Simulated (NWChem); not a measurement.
**C2H4O (SMILES C1CO1) at BP86/cc-pVDZ**

We compute a single-point energy of C2H4O. 

The results are computed with NWChem 7.3.0.

8 further runs of the same task are left out: 8 set aside as unsound or not needed.

**The experiment to reproduce.**

From NIST CCCBDB, for the gas: dipole moment 1.89 D.

How close the calculation comes is told below.

### 1 The molecule

C2H4O: 7 atoms, total charge 0, spin state singlet. As SMILES, `C1CO1`. The shape is that of a PBE0-D4/def2-TZVP optimisation.

Bond lengths: C1–C2 1.458 Å, C1–O3 1.416 Å, C2–O3 1.416 Å, C1–H4 1.087 Å, C1–H5 1.087 Å, C2–H6 1.087 Å, C2–H7 1.087 Å. Some angles: C1–C2–O3 59.0°, C2–C1–O3 59.0°, C1–O3–C2 62.0°, C1–C2–H6 119.5°, C1–C2–H7 119.5°, O3–C2–H6 115.3°, O3–C2–H7 115.3°, C2–C1–H4 119.5°, C2–C1–H5 119.5°, O3–C1–H4 115.3°.

### 2 The energy at BP86/cc-pVDZ

Input file sp.xyz:

```xyz
7
C2H4O BP86
C     -0.604500    -0.272900    -0.303700
C      0.650000     0.164200     0.297000
O     -0.339900     1.100600    -0.086300
H     -0.619200    -0.584700    -1.344900
H     -1.378400    -0.703100     0.326900
H      0.797000     0.054800     1.368500
H      1.556200     0.173200    -0.303300
```

Input file sp.nw:

```
start sp
title "C2H4O BP86"
memory total 2200 mb
geometry units angstrom noautosym nocenter noautoz
load sp.xyz
end
basis spherical bse
* library cc-pVDZ
end
dft
xc becke88 perdew86
grid fine
convergence energy 1e-10
iterations 100
mulliken
noprint "final vectors analysis"
end
task dft energy
```

Started as:

```sh
$ nwchem sp.nw > sp.out
```

The program printed:

```text
[...]
          Wavefunction type:  closed shell.
          No. of atoms     :     7
          No. of electrons :    24
[...]
          Charge           :     0
          Spin multiplicity:     1
[...]
          AO basis - number of functions:    62
[...]
              XC Information
              --------------
                    Becke 1988 Exchange Functional  1.000
                Perdew 1981 Correlation Functional  1.000 local
                Perdew 1986 Correlation Functional  1.000 non-local
[...]
 d= 0,ls=0.0,diis     1   -153.7354592306 -2.29D+02  1.79D-02  4.97D-01     1.1
[...]
 d= 0,ls=0.0,diis    11   -153.7921222588 -1.31D-12  1.46D-08  2.09D-12     9.4
         Total DFT energy =     -153.792122258813
      One electron energy =     -358.043350563753
           Coulomb energy =      149.484883252231
    Exchange-Corr. energy =      -20.941058528871
 Nuclear repulsion energy =       75.707403581580
[...]
      Total Density - Mulliken Population Analysis
     ---------------------------------------------
    Atom       Charge   Shell Charges
 -----------   ------   -------------------------------------------------------
    1 C    6     5.95   2.01  0.67  0.39  2.09  0.68  0.10
    2 C    6     5.95   2.01  0.67  0.39  2.09  0.68  0.10
    3 O    8     8.25   2.01  0.86  0.95  2.79  1.61  0.02
    4 H    1     0.96   0.76  0.18  0.03
    5 H    1     0.96   0.76  0.18  0.03
    6 H    1     0.96   0.76  0.18  0.03
    7 H    1     0.96   0.76  0.18  0.03
[...]
```

Run time: 10 s. Hardware: 1 thread of Intel Xeon Platinum 8488C (Sapphire Rapids), shared host; peak memory 0.11 GiB.

### 3 What came out

Level: BP86/cc-pVDZ.

| quantity | value |
| --- | --- |
| total energy | -153.79212 Eh |
| dipole moment | 1.64 D |

What this shows: Mulliken charges run from -0.25 on O3 to +0.05 on C1; they depend strongly on the basis. The measured dipole moment is 1.89 D (NIST CCCBDB); the computed value is 0.25 D (13 %) too low.
